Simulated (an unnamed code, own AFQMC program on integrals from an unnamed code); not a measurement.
# SiNH (singlet): AFQMC on the coupled-cluster ladder at angle N2–Si1–H3 = 140.0°, cc-pVDZ

Aim: compute SiNH (singlet) with auxiliary-field quantum Monte Carlo on the same integrals as coupled cluster, and set the energies side by side.

Program: unnamed code, Gaussian basis, and an in-house AFQMC program on its integrals; all values are calculated. Level of theory: cc-pVDZ, frozen cores. These are calculated values, not measurements.

Plan: PBE (unrestricted); r2SCAN (unrestricted); PBE0 (unrestricted); B3LYP (unrestricted); wB97M-V (unrestricted); B2PLYP (unrestricted); CCSD(T) on RHF; CCSDT(Q) on RHF; Phaseless AFQMC, CISD trial on RHF; Phaseless AFQMC, single-determinant trial on RHF; Free-projection AFQMC, CISD trial on RHF; UHF; CCSD(T) on UHF; CCSDT(Q) on UHF; Phaseless AFQMC, single-determinant trial on UHF; Free-projection AFQMC, CISD trial on UHF.

19 further runs of the same task are left out: 19 that didn't finish.

### Step 1. What is computed

The geometry derives from a PBE0/def2-TZVP stationary point (not a proven minimum). One angle is set to the value named; bond lengths are kept.

3 atoms, charge 0, spin multiplicity 1.

Atoms are counted from 1 here; the program's logs count them from 0.

Bond lengths: Si1–N2 1.557 Å, Si1–H3 1.487 Å. Angles: N2–Si1–H3 140.0°.

### Step 2. PBE (unrestricted)

File in.yaml:

```yaml
crystal:
  periodic: [false, false, false]
  atoms:
    - {symbol: Si, position_ang: [-0.184948, 0.000000, 0.442778]}
    - {symbol: N, position_ang: [0.347555, 0.000000, -1.020262]}
    - {symbol: H, position_ang: [0.323688, 0.000000, 1.840244]}
basis:
  gaussian: {orbitals: cc-pVDZ}
magnetization: {spin_polarized: true, initial_magnetization: 0}
hamiltonian: {xc: {name: PBE}}
output: {orbitals: {seedname: orbitals}}
```

The run is started by

```
$ dft run in.yaml --threads 1 --pin off --events-out ev --progress --plain --max-ram 1382MiB
```

The log of the run:

```text
Functional definition: PBE
  name "PBE"
  cite "Perdew, Burke & Ernzerhof, Phys. Rev. Lett. 77, 3865 (1996) doi:10.1103/PhysRevLett.77.3865"
  parent pbe
  parameter kappa = 0.804
  parameter beta = 0.06672455060314922
  exchange = pbe_x(kappa = kappa, mu = beta*pi^2/3)
  correlation = pbe_c(beta = beta)
363 factors; integrals over basis functions are off by at most 1.1e-3 eV
mean field evaluation 1: about -9355.4373 eV, gradient 6.0e1 eV
mean field evaluation 2: about -9195.4179 eV, gradient 1.2e2 eV
mean field evaluation 4: about -9369.7750 eV, gradient 2.7e1 eV
mean field evaluation 8: about -9374.3675 eV, gradient 9.0e-2 eV
mean field evaluation 16: about -9374.3651 eV, gradient 2.2e-5 eV
mean field -9374.36509561 eV, -344.5015630908 hartree, gradient 2.2e-5 eV, S^2 0.000000; 2 other end points of the search recorded, 0 dependent functions left out
reference -9374.36512047 eV, -344.5015640043 hartree; 11, 11 occupied and 26, 26 virtual orbitals, 363 factors
Total energy: -9374.36512047 eV, -344.5015640043 hartree
```

It took 0.54 s on 1 thread of AMD EPYC 9R14 (Zen 4), shared host.

From the report: ⟨S²⟩ of the determinant 0.000 (pure singlet: 0.00).

### Step 3. r2SCAN (unrestricted)

in.yaml: that of step 2 with these lines changed.

```diff
@@ -9,3 +9,2 @@
 magnetization: {spin_polarized: true, initial_magnetization: 0}
-hamiltonian: {xc: {name: PBE}}
-output: {orbitals: {seedname: orbitals}}
+hamiltonian: {xc: {name: r2SCAN}}
```

Same command.

The log of the run, shortened:

```text
Functional definition: r2SCAN
  name "r2SCAN"
  cite "Furness, Kaplan, Ning, Perdew & Sun, J. Phys. Chem. Lett. 11, 8208 (2020) doi:10.1021/acs.jpclett.0c02405"
  cite "Furness, Kaplan, Ning, Perdew & Sun, J. Phys. Chem. Lett. 11, 9248 (2020) doi:10.1021/acs.jpclett.0c03077"
  parent r2scan
[...]
363 factors; integrals over basis functions are off by at most 1.1e-3 eV
[...]
mean field -9378.35417730 eV, -344.6481591391 hartree, gradient 2.4e-6 eV, S^2 0.093347; 7 other end points of the search recorded, 0 dependent functions left out
reference -9378.35418520 eV, -344.6481594293 hartree; 11, 11 occupied and 26, 26 virtual orbitals, 363 factors
Total energy: -9378.35418520 eV, -344.6481594293 hartree
```

It took 4.1 s on 1 thread of AMD EPYC 9R14 (Zen 4), shared host.

From the report: ⟨S²⟩ of the determinant 0.093 (pure singlet: 0.00).

### Step 4. PBE0 (unrestricted)

in.yaml: that of step 3 with these lines changed.

```diff
@@ -9,2 +9,3 @@
 magnetization: {spin_polarized: true, initial_magnetization: 0}
-hamiltonian: {xc: {name: r2SCAN}}
+hamiltonian: {xc: {name: PBE0}}
+output: {orbitals: {seedname: orbitals}}
```

Same command.

The log of the run, shortened:

```text
Functional definition: PBE0
  name "PBE0"
  cite "Adamo & Barone, J. Chem. Phys. 110, 6158 (1999) doi:10.1063/1.478522"
  cite "Perdew, Burke & Ernzerhof, Phys. Rev. Lett. 77, 3865 (1996) doi:10.1103/PhysRevLett.77.3865"
  parent pbe
[...]
363 factors; integrals over basis functions are off by at most 1.1e-3 eV
[...]
mean field -9374.66934159 eV, -344.5127439244 hartree, gradient 1.6e-5 eV, S^2 0.192980; 4 other end points of the search recorded, 0 dependent functions left out
reference -9374.66936049 eV, -344.5127446189 hartree; 11, 11 occupied and 26, 26 virtual orbitals, 363 factors
Total energy: -9374.66936049 eV, -344.5127446189 hartree
```

It took 1.3 s on 1 thread of AMD EPYC 9R14 (Zen 4), shared host.

From the report: ⟨S²⟩ of the determinant 0.193 (pure singlet: 0.00).

### Step 5. B3LYP (unrestricted)

in.yaml: that of step 4 with these lines changed.

```diff
@@ -9,3 +9,2 @@
 magnetization: {spin_polarized: true, initial_magnetization: 0}
-hamiltonian: {xc: {name: PBE0}}
-output: {orbitals: {seedname: orbitals}}
+hamiltonian: {xc: {name: B3LYP}}
```

Launched as before.

The log of the run, shortened:

```text
Functional definition: B3LYP
  name "B3LYP"
  cite "Stephens, Devlin, Chabalowski & Frisch, J. Phys. Chem. 98, 11623 (1994) doi:10.1021/j100096a001"
  cite "Becke, Phys. Rev. A 38, 3098 (1988) doi:10.1103/PhysRevA.38.3098"
  cite "Lee, Yang & Parr, Phys. Rev. B 37, 785 (1988) doi:10.1103/PhysRevB.37.785"
  cite "Vosko, Wilk & Nusair, Can. J. Phys. 58, 1200 (1980) doi:10.1139/p80-159"
[...]
363 factors; integrals over basis functions are off by at most 1.1e-3 eV
[...]
mean field -9380.42322227 eV, -344.7241951391 hartree, gradient 2.6e-6 eV, S^2 0.000000; 2 other end points of the search recorded, 0 dependent functions left out
reference -9380.42340006 eV, -344.7242016727 hartree; 11, 11 occupied and 26, 26 virtual orbitals, 363 factors
Total energy: -9380.42340006 eV, -344.7242016727 hartree
```

Run time: 1.1 s. Hardware: 1 thread of AMD EPYC 9R14 (Zen 4), shared host.

From the report: ⟨S²⟩ of the determinant 0.000 (pure singlet: 0.00).

### Step 6. wB97M-V (unrestricted)

in.yaml: that of step 5 with these lines changed.

```diff
@@ -9,2 +9,3 @@
 magnetization: {spin_polarized: true, initial_magnetization: 0}
-hamiltonian: {xc: {name: B3LYP}}
+hamiltonian: {xc: {name: wB97M-V}}
+output: {orbitals: {seedname: orbitals}}
```

Launched as before.

The log of the run, shortened:

```text
Functional definition: wB97M-V
  name "wB97M-V"
  cite "Mardirossian & Head-Gordon, J. Chem. Phys. 144, 214110 (2016) doi:10.1063/1.4952647"
  cite "Becke, J. Chem. Phys. 107, 8554 (1997) doi:10.1063/1.475007"
  cite "Vydrov & Van Voorhis, J. Chem. Phys. 133, 244103 (2010) doi:10.1063/1.3521275"
  # Of w^i u^j: cxij and so on, Table III.
[...]
  gx(w, u) = 1 - cx + cx01*u + cx10*w
  gss(w, u) = css00 + css04*u^4 + css10*w + css20*w^2 + css43*w^4*u^3
  gos(w, u) = cos00 + cos10*w + (cos20 + cos21*u)*w^2 + (cos60 + cos61*u)*w^6
[...]
      + integral(e_c_pw_mod_opposite_spin*gos(b97_w_opposite, b97_u_opposite)) + vv10(b, c)
363 factors; integrals over basis functions are off by at most 1.1e-3 eV
113 factors; integrals over basis functions are off by at most 1.1e-5 eV
[...]
mean field -9378.78079580 eV, -344.6638370799 hartree, gradient 4.9e-6 eV, S^2 0.000000; 2 other end points of the search recorded, 0 dependent functions left out
reference -9378.78082451 eV, -344.6638381349 hartree; 11, 11 occupied and 26, 26 virtual orbitals, 363 factors
Total energy: -9378.78082451 eV, -344.6638381349 hartree
```

Wall time 3.4 s (1 thread of AMD EPYC 9R14 (Zen 4), shared host).

From the report: ⟨S²⟩ of the determinant 0.000 (pure singlet: 0.00).

### Step 7. B2PLYP (unrestricted)

in.yaml: that of step 6 with these lines changed.

```diff
@@ -9,3 +9,3 @@
 magnetization: {spin_polarized: true, initial_magnetization: 0}
-hamiltonian: {xc: {name: wB97M-V}}
-output: {orbitals: {seedname: orbitals}}
+hamiltonian: {xc: {name: B2PLYP}}
+correlation: {electrons: outside_noble_gas}
```

The command is unchanged.

The log of the run, shortened:

```text
Functional definition: B2PLYP
  name "B2PLYP"
  cite "Grimme, J. Chem. Phys. 124, 034108 (2006) doi:10.1063/1.2148954"
  cite "Becke, Phys. Rev. A 38, 3098 (1988) doi:10.1103/PhysRevA.38.3098"
  cite "Lee, Yang & Parr, Phys. Rev. B 37, 785 (1988) doi:10.1103/PhysRevB.37.785"
[...]
363 factors; integrals over basis functions are off by at most 1.1e-3 eV
[...]
mean field -9372.70700603 eV, -344.4406294227 hartree, gradient 1.2e-6 eV, S^2 0.592669; 8 other end points of the search recorded, 0 dependent functions left out
6 core orbitals not correlated: weight in the atoms' cores, before any rotation towards them, 1.000 or more for the frozen orbitals, at most 0.000 for the correlated occupied ones
reference -9372.70712007 eV, -344.4406336134 hartree; 5, 5 occupied and 26, 26 virtual orbitals, 363 factors
second order -8.37959431 eV of doubles, -0.00000000 eV of singles
Total energy: -9374.96961053 eV, -344.5237786044 hartree
```

It took 2.6 s on 1 thread of AMD EPYC 9R14 (Zen 4), shared host.

From the report: ⟨S²⟩ of the determinant 0.593 (pure singlet: 0.00). The determinant is far from a pure spin state, so its energy mixes those of several spin states (harmless only where they are near-degenerate, as at dissociation).

### Step 8. CCSD(T) on RHF

in.yaml: that of step 7 with these lines changed.

```diff
@@ -8,4 +8,3 @@
   gaussian: {orbitals: cc-pVDZ}
-magnetization: {spin_polarized: true, initial_magnetization: 0}
-hamiltonian: {xc: {name: B2PLYP}}
-correlation: {electrons: outside_noble_gas}
+magnetization: {spin_polarized: false}
+correlation: {method: ccsd_t, electrons: outside_noble_gas, hamiltonian_folder: ham}
```

Same command.

The log of the run, shortened:

```text
Functional definition: HF
  name "HF"
  cite "Fock, Z. Phys. 61, 126 (1930) doi:10.1007/BF01340294"
  parent pbe
[...]
363 factors; integrals over basis functions are off by at most 1.1e-3 eV
[...]
mean field -9355.20852366 eV, -343.7975720564 hartree, gradient 2.8e-6 eV, S^2 0.000000; 3 other end points of the search recorded, 0 dependent functions left out; unrestricted orbitals would lower it
[...]
unrestricted determinant -9356.36429382 eV, -343.8400458265 hartree, S^2 1.1926
6 core orbitals not correlated: weight in the atoms' cores, before any rotation towards them, 1.000 or more for the frozen orbitals, at most 0.000 for the correlated occupied ones
reference -9355.20852366 eV, -343.7975720564 hartree; 5, 5 occupied and 26, 26 virtual orbitals, 363 factors
second order -7.68535736 eV of doubles, -0.00000000 eV of singles
cycle   1  -7.27830119 eV  change    4.1e-1 eV  update   1.6e-1
[...]
cycle  14  -8.03337518 eV  change   -3.0e-7 eV  update   4.3e-6
perturbative correction -0.51112200 eV, -0.0187833870 hartree
Total energy: -9363.75302084 eV, -344.1115765362 hartree
```

Run time: 0.93 s. Hardware: 1 thread of AMD EPYC 9R14 (Zen 4), shared host.

From the report: correlation -8.5445 eV; T1 0.051; largest double amplitude 0.16.

This run also writes the integrals to the folder ham.

### Step 9. CCSDT(Q) on RHF

in.yaml: that of step 8 with these lines changed.

```diff
@@ -9,2 +9,2 @@
 magnetization: {spin_polarized: false}
-correlation: {method: ccsd_t, electrons: outside_noble_gas, hamiltonian_folder: ham}
+correlation: {method: ccsdt_q, electrons: outside_noble_gas}
```

Same command.

The log of the run, shortened:

```text
Functional definition: HF
  name "HF"
  cite "Fock, Z. Phys. 61, 126 (1930) doi:10.1007/BF01340294"
  parent pbe
[...]
674 factors; integrals over basis functions are off by at most 1.5e-7 eV
[...]
mean field -9355.20861358 eV, -343.7975753609 hartree, gradient 2.8e-6 eV, S^2 0.000000; 3 other end points of the search recorded, 0 dependent functions left out; unrestricted orbitals would lower it
[...]
unrestricted determinant -9356.36438646 eV, -343.8400492309 hartree, S^2 1.1927
6 core orbitals not correlated: weight in the atoms' cores, before any rotation towards them, 1.000 or more for the frozen orbitals, at most 0.000 for the correlated occupied ones
reference -9355.20861358 eV, -343.7975753609 hartree; 5, 5 occupied and 26, 26 virtual orbitals, 674 factors
second order -7.68537186 eV of doubles, -0.00000000 eV of singles
cycle   1  -7.27829230 eV  change    4.1e-1 eV  update   1.8e-1
[...]
cycle  23  -8.54349011 eV  change   -4.7e-7 eV  update   1.4e-7
perturbative correction -0.09350150 eV, -0.0034361166 hartree
Total energy: -9363.84560518 eV, -344.1149789480 hartree
```

Wall time 3 s (1 thread of AMD EPYC 9R14 (Zen 4), shared host).

From the report: correlation -8.6370 eV; T1 0.051; largest double amplitude 0.19.

### Step 10. Phaseless AFQMC, CISD trial on RHF

It reads the integrals that the CCSD(T) run on this determinant wrote.

The run is started by

```
$ afqmc ham --method phaseless --trial cisd --walkers 100 --populations 1 --least-time 40 --time-step 0.005 --steps-per-block 50 --equilibration-blocks 28 --max-blocks 300 --target-error 0.00038 --factor-cut 1e-05 --seed 9568 --release-times 0.24,0.51,0.99,1.62,2.4 --release-step 0.03 --release-every 4 --taylor-order 6
```

The log of the run:

```text
orbitals 31  electrons 5 5  factors 226 of 363
reference energy -343.79757206 Eh
CCSD correlation -0.29522061 Eh in 14 cycles, weight of the determinant in the CISD state 0.8016
energy of the start -344.092793 Eh
 block  time / (1/Eh)  mean weight  energy / Eh
     1     0.250  1.0015  -344.089647
     2     0.500  1.0008  -344.097946
     3     0.750  1.0009  -344.095729
     4     1.000  1.0014  -344.100511
     5     1.250  0.9994  -344.106834
     6     1.500  0.9982  -344.112330
     7     1.750  0.9993  -344.105246
     8     2.000  1.0001  -344.101101
     9     2.250  1.0000  -344.112882
    10     2.500  0.9995  -344.104362
    17     4.250  0.9988  -344.107202
    25     6.250  0.9990  -344.105458
    33     8.250  0.9998  -344.106939
    41    10.250  0.9983  -344.108708
    49    12.250  0.9986  -344.102414
    57    14.250  1.0002  -344.113311
    65    16.250  0.9997  -344.107294
    73    18.250  0.9994  -344.106792
    81    20.250  1.0002  -344.106550
    89    22.250  1.0009  -344.106924
    97    24.250  1.0000  -344.113624
   105    26.250  1.0002  -344.100194
   113    28.250  0.9991  -344.115550
   121    30.250  0.9995  -344.109919
   129    32.250  1.0013  -344.110026
   137    34.250  1.0025  -344.097027
   145    36.250  1.0003  -344.103735
   153    38.250  1.0004  -344.105339
   161    40.250  1.0008  -344.108725
   169    42.250  1.0000  -344.114156
   177    44.250  0.9996  -344.107177
   185    46.250  0.9986  -344.139454
   193    48.250  0.9992  -344.117385
   201    50.250  1.0006  -344.114819
   209    52.250  0.9991  -344.114442
   217    54.250  0.9988  -344.108793
   225    56.250  0.9997  -344.110386
   233    58.250  0.9994  -344.123759
   241    60.250  0.9996  -344.113132
   249    62.250  0.9996  -344.119873
   257    64.250  1.0005  -344.110672
   265    66.250  1.0002  -344.125579
   273    68.250  0.9998  -344.098736
   281    70.250  0.9999  -344.107845
   289    72.250  0.9986  -344.103779
   297    74.250  1.0003  -344.110125
   305    76.250  1.0003  -344.109724
   313    78.250  1.0014  -344.114517
   321    80.250  0.9990  -344.122478
blocks merged  error / Eh  count
     1  0.000707  300
     2  0.000798  150
     4  0.001017  75
     8  0.001226  37
    16  0.001458  18
    32  0.001671  9
released: time / (1/Eh)  energy / Eh  error  mean overlap
  0.24  -344.113486  0.000975  0.9898
  0.51  -344.114132  0.001239  0.9832
  0.99  -344.114707  0.000956  0.9718
  1.62  -344.115863  0.000930  0.9495
  2.40  -344.113774  0.001332  0.9685
energy -344.112545 +/- 0.001458 Eh
```

Energy -9363.7794 ± 0.0397 eV. The run doesn't count as converged. Caveats: constraint bias not in the error; error above the target.

### Step 11. Phaseless AFQMC, single-determinant trial on RHF

It reads the integrals that the CCSD(T) run on this determinant wrote.

The run is started by

```
$ afqmc ham --method phaseless --trial hf --walkers 200 --populations 1 --least-time 40 --time-step 0.005 --steps-per-block 20 --equilibration-blocks 112 --max-blocks 600 --target-error 0.00114 --factor-cut 1e-05 --seed 5615 --taylor-order 6
```

The log of the run:

```text
orbitals 31  electrons 5 5  factors 226 of 363
reference energy -343.79757206 Eh
CCSD correlation -0.29522061 Eh in 14 cycles, weight of the determinant in the CISD state 0.8016
energy of the start -343.797572 Eh
 block  time / (1/Eh)  mean weight  energy / Eh
     1     0.100  1.0010  -343.854563
     2     0.200  1.0022  -343.896556
     3     0.300  1.0019  -343.938438
     4     0.400  1.0008  -343.951619
     5     0.500  1.0012  -343.971788
     6     0.600  1.0009  -343.985220
     7     0.700  1.0017  -344.010652
     8     0.800  1.0008  -344.013341
     9     0.900  1.0021  -344.032279
    10     1.000  1.0008  -344.046116
    18     1.800  0.9998  -344.053439
    35     3.500  1.0006  -344.124732
    52     5.200  0.9994  -344.084997
    69     6.900  1.0001  -344.068151
    86     8.600  1.0014  -344.119114
   103    10.300  0.9996  -344.103690
   120    12.000  0.9999  -344.123004
   137    13.700  0.9995  -344.083850
   154    15.400  0.9990  -344.092197
   171    17.100  0.9997  -344.076859
   188    18.800  0.9993  -344.142618
   205    20.500  0.9982  -344.088531
   222    22.200  1.0011  -344.120356
   239    23.900  1.0007  -344.078248
   256    25.600  0.9988  -344.106085
   273    27.300  0.9992  -344.081229
   290    29.000  0.9999  -344.082907
   307    30.700  0.9988  -344.110300
   324    32.400  1.0009  -344.039234
   341    34.100  0.9995  -344.111287
   358    35.800  0.9999  -344.084036
   375    37.500  1.0010  -344.139999
   392    39.200  0.9999  -344.045043
   409    40.900  0.9989  -344.083678
   426    42.600  1.0004  -344.175821
   443    44.300  0.9990  -344.192221
   460    46.000  0.9987  -344.073278
   477    47.700  0.9975  -344.088579
   494    49.400  1.0014  -344.196052
   511    51.100  1.0001  -344.106092
   528    52.800  1.0003  -344.138661
   545    54.500  1.0006  -344.099298
   562    56.200  0.9990  -344.089399
   579    57.900  1.0009  -344.104199
   596    59.600  1.0002  -344.125159
   613    61.300  1.0003  -344.117632
   630    63.000  1.0012  -344.145533
   647    64.700  0.9995  -344.145364
   664    66.400  1.0017  -344.118886
   681    68.100  0.9988  -344.089355
   698    69.800  0.9986  -344.158579
blocks merged  error / Eh  count
     1  0.001257  600
     2  0.001671  300
     4  0.002161  150
     8  0.002798  75
    16  0.003564  37
    32  0.004732  18
    64  0.005031  9
energy -344.109464 +/- 0.004732 Eh
```

Hardware: 1 thread of AMD EPYC 9R14 (Zen 4), shared host.

Energy -9363.6955 ± 0.1288 eV. The run doesn't count as converged. Caveats: constraint bias not in the error; error not settled; halves of the run differ; error above the target.

### Step 12. Free-projection AFQMC, CISD trial on RHF

It reads the integrals that the CCSD(T) run on this determinant wrote.

The run is started by

```
$ afqmc ham --method free --trial cisd --walkers 100 --time-step 0.03 --max-blocks 80 --target-error 0.00038 --factor-cut 1e-05 --seed 5507 --times 0,0.21,0.42,0.81,1.2,1.8,2.4,3 --taylor-order 8
```

The log of the run:

```text
orbitals 31  electrons 5 5  factors 226 of 363
reference energy -343.79757206 Eh
CCSD correlation -0.29522061 Eh in 14 cycles, weight of the determinant in the CISD state 0.8016
repeat  energy at the last time / Eh  error
    10  -344.112580  0.002623
    20  -344.113765  0.001692
    30  -344.112582  0.001651
    40  -344.111745  0.001548
    50  -344.113312  0.001514
    60  -344.112590  0.001376
    70  -344.113428  0.001286
    80  -344.113334  0.001177
time / (1/Eh)  energy / Eh  error  mean overlap
  0.00  -344.092431  0.000686  1.2471
  0.21  -344.100819  0.000617  1.2451
  0.42  -344.104995  0.000609  1.2509
  0.81  -344.108988  0.000681  1.2606
  1.20  -344.111453  0.000714  1.2638
  1.80  -344.112809  0.000743  1.2621
  2.40  -344.112850  0.000982  1.2978
  3.00  -344.113334  0.001177  1.3394
energy -344.113334 +/- 0.001177 Eh
```

Energy -9363.8008 ± 0.0320 eV. The run doesn't count as converged. Caveats: remainder of the start not in the error; error above the target.

### Step 13. UHF

in.yaml: that of step 9 with these lines changed.

```diff
@@ -8,3 +8,4 @@
   gaussian: {orbitals: cc-pVDZ}
-magnetization: {spin_polarized: false}
-correlation: {method: ccsdt_q, electrons: outside_noble_gas}
+magnetization: {spin_polarized: true, initial_magnetization: 0}
+hamiltonian: {xc: hf}
+output: {orbitals: {seedname: orbitals}}
```

The run is started by

```
$ dft run in.yaml --threads 1 --pin off --events-out ev --progress --plain --max-ram 1382MiB
```

The log of the run, shortened:

```text
Functional definition: HF
  name "HF"
  cite "Fock, Z. Phys. 61, 126 (1930) doi:10.1007/BF01340294"
  parent pbe
[...]
363 factors; integrals over basis functions are off by at most 1.1e-3 eV
[...]
mean field -9356.36429382 eV, -343.8400458265 hartree, gradient 2.6e-5 eV, S^2 1.192629; 6 other end points of the search recorded, 0 dependent functions left out
reference -9356.36429382 eV, -343.8400458265 hartree; 11, 11 occupied and 26, 26 virtual orbitals, 363 factors
Total energy: -9356.36429382 eV, -343.8400458265 hartree
```

It took 0.57 s on 1 thread of AMD EPYC 9R14 (Zen 4), shared host.

From the report: ⟨S²⟩ of the determinant 1.193 (pure singlet: 0.00). The determinant is far from a pure spin state, so its energy mixes those of several spin states (harmless only where they are near-degenerate, as at dissociation).

(Part 1 of 2 ends here.)
